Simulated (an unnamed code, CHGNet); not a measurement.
For rhombohedral A7 Bi, the machine-learned potential CHGNet-r²SCAN (trained on r²SCAN data) gives:

| Property | Result |
|---|---|
| equilibrium lattice constant a | 4.945 Å |
| c axis length | 10.818 Å |

Problem. What does r²SCAN0 (unnamed code, PAW) give for the same quantities?

Solution. 
- lattice constant a: 4.470 Å (falls by 9.6 %)
- lattice parameter c: 12.738 Å (grows by 18 %)

For comparison: lattice constant a 4.533 Å (measured, low temperature, zero-point motion not removed, hexagonal setting; as tabulated in Arnaud et al. (2016), arXiv:1602.08959); lattice parameter c 11.796 Å (measured, low temperature, zero-point motion not removed, hexagonal setting; as tabulated in Arnaud et al. (2016), arXiv:1602.08959).

Changes are worked out from the printed values.

Unless a cell is named, each level is at its own relaxed cell (CHGNet-r²SCAN 38.19, r²SCAN0 36.73 Å³/atom).

Levels without +SOC leave out spin–orbit coupling, which shifts energies and cells of such heavy elements.

Caveats: the cell comes from a level without a dispersion term, which matters for the spacing of layers, chains or molecules (r²SCAN0); the cell has another shape than the first-principles one, perhaps another minimum in the same group (CHGNet-r²SCAN). The unnamed code's density-functional and Hartree–Fock values are scalar-relativistic unless marked +SOC, with PAW data made under PBE.
